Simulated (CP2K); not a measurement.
# H2O (water): SVWN5/aug-cc-pVTZ

What is the vertical singlet–triplet gap of H2O (water) at SVWN5/aug-cc-pVTZ? 

The calculation is run with CP2K 2026.2.

**Experimental background.**

From NIST CCCBDB, for the gas: dipole moment 1.85 D.

The results are compared with them further down.

## Step 1: The molecule

H2O: 3 atoms, total charge 0, spin state singlet. As SMILES, `O`. The coordinates come from a PBE0-D4/def2-TZVP relaxation.

Bond lengths: O1–H2 0.960 Å, O1–H3 0.960 Å. Angles: H2–O1–H3 105.1°.

## Step 2: The energy at SVWN5/aug-cc-pVTZ

Contents of molecule.xyz:

```xyz
3

O     -0.302700     0.200200    -0.140600
H      0.466500     0.548400     0.315300
H     -0.163800    -0.748600    -0.174700
```

Contents of molecule.inp:

```
&FORCE_EVAL
   METHOD QS
   &DFT
      BASIS_SET_FILE_NAME ./aug_cc_pvtz.basis
      POTENTIAL_FILE_NAME POTENTIAL
      # Quickstep
      &QS
         METHOD GAPW
         EPS_DEFAULT 1.0E-10
      &END QS
      &MGRID
         CUTOFF 280
         REL_CUTOFF 50
         NGRIDS 4
      &END MGRID
      # no periodic images
      &POISSON
         PERIODIC NONE
         POISSON_SOLVER WAVELET
      &END POISSON
      &SCF
         SCF_GUESS ATOMIC
         EPS_SCF 1.0E-06
         MAX_SCF 50
         &OT
            MINIMIZER DIIS
            PRECONDITIONER FULL_ALL
         &END OT
         &OUTER_SCF
            EPS_SCF 1.0E-06
            MAX_SCF 10
         &END OUTER_SCF
      &END SCF
      &XC
         &XC_FUNCTIONAL
            &LDA_X
            &END LDA_X
            &LDA_C_VWN
            &END LDA_C_VWN
         &END XC_FUNCTIONAL
      &END XC
      &PRINT
         &MOMENTS
            PERIODIC F
            REFERENCE COM
            MAX_MOMENT 1
         &END MOMENTS
         &MO_CUBES
            NLUMO 1
            NHOMO -1
            WRITE_CUBE F
         &END MO_CUBES
         &LOWDIN ON
         &END LOWDIN
         &HIRSHFELD OFF
         &END HIRSHFELD
         &MO_MOLDEN ON
            NDIGITS 8
            NLUMO 1
         &END MO_MOLDEN
      &END PRINT
   &END DFT
   # structure
   &SUBSYS
      # vacuum box
      &CELL
         ABC 12.9 12.9 12.9
         PERIODIC NONE
      &END CELL
      &TOPOLOGY
         COORD_FILE_NAME molecule.xyz
         COORD_FILE_FORMAT XYZ
         &CENTER_COORDINATES
         &END CENTER_COORDINATES
      &END TOPOLOGY
      &KIND O
         BASIS_SET aug-cc-pVTZ
         POTENTIAL ALL
         LEBEDEV_GRID 194
         RADIAL_GRID 100
      &END KIND
      &KIND H
         BASIS_SET aug-cc-pVTZ
         POTENTIAL ALL
         LEBEDEV_GRID 194
         RADIAL_GRID 100
      &END KIND
   &END SUBSYS
&END FORCE_EVAL

&GLOBAL
   PROJECT molecule
   RUN_TYPE ENERGY
   PRINT_LEVEL MEDIUM
&END GLOBAL
```

Launch:

```console
$ OMP_NUM_THREADS=1 cp2k.psmp -i molecule.inp -o molecule.out
```

Output:

```text
CP2K| version string:                                       CP2K version 2026.2
[...]
 GLOBAL| Method name                                                        CP2K
[...]
 GLOBAL| Run type                                                         ENERGY
[...]
 DFT| Spin restricted Kohn-Sham (RKS) calculation                            RKS
 DFT| Multiplicity                                                             1
[...]
 DFT| Charge                                                                   0
[...]
 FUNCTIONAL| LDA_X:
[...]
 FUNCTIONAL| LDA_C_VWN:
[...]
 QS| Method:                                                                GAPW
[...]
 QS| Density cutoff [a.u.]:                                                140.0
[...]
 QS| Relative density cutoff [a.u.]:                                        25.0
[...]
                             - Atoms:                                          3
[...]
                             - Spherical basis functions:                     92
[...]
 Number of electrons:                                                         10
[...]
     1 OT DIIS     0.15E+00    2.1     0.11946678       -75.3881407787 -7.54E+01
[...]
    11 OT DIIS     0.15E+00    1.6     0.00000057       -75.9054314199 -1.92E-10
  *** SCF run converged in    11 steps ***
[...]
  Overlap energy of the core charge distribution:               0.00000010778700
  Self energy of the core charge distribution:                -75.73106814560732
  Core Hamiltonian energy:                                     -5.36726992388660
  Hartree energy:                                              21.08812796284909
  Exchange-correlation energy:                                 -3.99347439270091
[...]
 WARNING : did not converge in ot_eigensolver
 number of iterations          299  exceeded maximum
 current gradient / target gradient   1.3000003214752633E-004  /    1.0000000000000001E-005
[...]
                     Mulliken Population Analysis
 #  Atom  Element  Kind  Atomic population                           Net charge
       1     O        1          8.309667                             -0.309667
       2     H        2          0.845139                              0.154861
       3     H        2          0.845193                              0.154807
 # Total charge                             10.000000                  0.000000
[...]
  Dipole moment [Debye]
    X=  0.1438401E+01 Y= -0.9513508E+00 Z=  0.6681140E+00  Total=      1.8494439
[...]
 WARNING : did not converge in ot_eigensolver
 number of iterations          299  exceeded maximum
 current gradient / target gradient   1.3000002845876699E-004  /    1.0000000000000001E-005
[...]
 HOMO - LUMO gap [eV] :    6.484659
 ENERGY| Total FORCE_EVAL ( QS ) energy [hartree]            -75.905431419945018
[...]
```

Wall time 22 s (1 thread of Arm Neoverse V1, shared host); peak memory 0.87 GiB.

## Step 3: The triplet at the same level

Contents of gas.inp:

```
&GLOBAL
  PROJECT_NAME gas
  RUN_TYPE ENERGY
  PRINT_LEVEL MEDIUM
&END GLOBAL

&FORCE_EVAL
  METHOD QS
  &DFT
    BASIS_SET_FILE_NAME ./aug_cc_pvtz.basis
    POTENTIAL_FILE_NAME POTENTIAL
    CHARGE 0
    MULTIPLICITY 3
    LSD T
    &QS
      METHOD GAPW
      EPS_DEFAULT 1.0E-10
    &END QS
    &MGRID
      CUTOFF 280
      REL_CUTOFF 50
      NGRIDS 4
    &END MGRID
    &POISSON
      PERIODIC NONE
      POISSON_SOLVER WAVELET
    &END POISSON
    &SCF
      SCF_GUESS ATOMIC
      EPS_SCF 1.0E-06
      MAX_SCF 50
      &OT ON
        MINIMIZER CG
        PRECONDITIONER FULL_ALL
      &END OT
      &OUTER_SCF
        EPS_SCF 1.0E-06
        MAX_SCF 8
      &END OUTER_SCF
    &END SCF
    &XC
      &XC_FUNCTIONAL
        &LDA_X
        &END LDA_X
        &LDA_C_VWN
        &END LDA_C_VWN
      &END XC_FUNCTIONAL
    &END XC
    &PRINT
      &MOMENTS
        PERIODIC F
        REFERENCE COM
        MAX_MOMENT 1
      &END MOMENTS
      &MO_CUBES
        NLUMO 5
        NHOMO -1
        WRITE_CUBE F
      &END MO_CUBES
      &LOWDIN ON
      &END LOWDIN
      &HIRSHFELD OFF
      &END HIRSHFELD
    &END PRINT
  &END DFT
  &SUBSYS
    &CELL
      ABC [angstrom] 12.9 12.9 12.9
      PERIODIC NONE
    &END CELL
    &COORD
      UNIT bohr
      O     -0.5720201     0.3783232    -0.2656955
      H      0.8815572     1.0363258     0.5958306
      H     -0.3095371    -1.4146490    -0.3301352
    &END COORD
    &TOPOLOGY
      &CENTER_COORDINATES
      &END CENTER_COORDINATES
    &END TOPOLOGY
    &KIND O
      BASIS_SET aug-cc-pVTZ
      POTENTIAL ALL
      LEBEDEV_GRID 194
      RADIAL_GRID 100
    &END KIND
    &KIND H
      BASIS_SET aug-cc-pVTZ
      POTENTIAL ALL
      LEBEDEV_GRID 194
      RADIAL_GRID 100
    &END KIND
  &END SUBSYS
&END FORCE_EVAL
```

Launch:

```console
$ OMP_NUM_THREADS=1 cp2k.psmp -i gas.inp -o gas.out
```

Output, cut to the lines that bear on the results:

```text
CP2K| version string:                                       CP2K version 2026.2
[...]
 GLOBAL| Method name                                                        CP2K
[...]
 GLOBAL| Run type                                                         ENERGY
[...]
 DFT| Spin unrestricted (spin-polarized) Kohn-Sham calculation               UKS
 DFT| Multiplicity                                                             3
[...]
 DFT| Charge                                                                   0
[...]
 FUNCTIONAL| LDA_X:
[...]
 FUNCTIONAL| LDA_C_VWN:
[...]
 QS| Method:                                                                GAPW
[...]
 QS| Density cutoff [a.u.]:                                                140.0
[...]
 QS| Relative density cutoff [a.u.]:                                        25.0
[...]
                             - Atoms:                                          3
[...]
                             - Spherical basis functions:                     92
[...]
 Number of electrons:                                                          6
[...]
     1 OT CG       0.15E+00    2.7     0.07695765       -74.2454393136 -7.42E+01
[...]
     3 OT CG       0.34E+00    2.7     0.00000042       -75.6334336561 -2.47E-10
  *** SCF run converged in     3 steps ***
[...]
  Overlap energy of the core charge distribution:               0.00000010778701
  Self energy of the core charge distribution:                -75.73106814560732
  Core Hamiltonian energy:                                     -5.52724492068771
  Hartree energy:                                              21.43707520024563
  Exchange-correlation energy:                                 -3.86120080039418
[...]
                     Mulliken Population Analysis
 #  Atom  Element  Kind  Atomic population (alpha,beta) Net charge  Spin moment
       1     O        1         4.624724     3.308662     0.066614     1.316062
       2     H        2         0.687635     0.345652    -0.033287     0.341983
       3     H        2         0.687641     0.345686    -0.033327     0.341955
 # Total charge and spin        6.000000     4.000000     0.000000     2.000000
[...]
  Dipole moment [Debye]
    X= -0.8659691E+00 Y=  0.5724540E+00 Z= -0.4022504E+00  Total=      1.1132886
[...]
 HOMO - LUMO gap [eV] :    2.171989
 ENERGY| Total FORCE_EVAL ( QS ) energy [hartree]            -75.633433656111904
[...]
```

It took 4.1 min on 1 thread of Arm Neoverse V1, shared host; peak memory 0.96 GiB.

## Step 4: What came out

Level: SVWN5/aug-cc-pVTZ.

| quantity | value |
| --- | --- |
| singlet: total energy | -75.90543 Eh |
| singlet: dipole moment | 1.85 D |
| singlet: HOMO energy | -7.39 eV |
| singlet: LUMO energy | -0.91 eV |
| singlet: HOMO–LUMO gap | 6.48 eV |
| triplet: total energy | -75.63343 Eh |
| triplet: dipole moment | 1.11 D |
| triplet: HOMO energy (highest over α and β) | -3.08 eV |
| triplet: ⟨S²⟩ | 2.001 |
| vertical energy of the triplet above the singlet | 7.401 eV |

In words: At this shape the triplet lies 7.40 eV (714 kJ/mol) above the singlet. At SVWN5/aug-cc-pVTZ: The measured dipole moment is 1.85 D (NIST CCCBDB); the computed value is within 0.01 D.
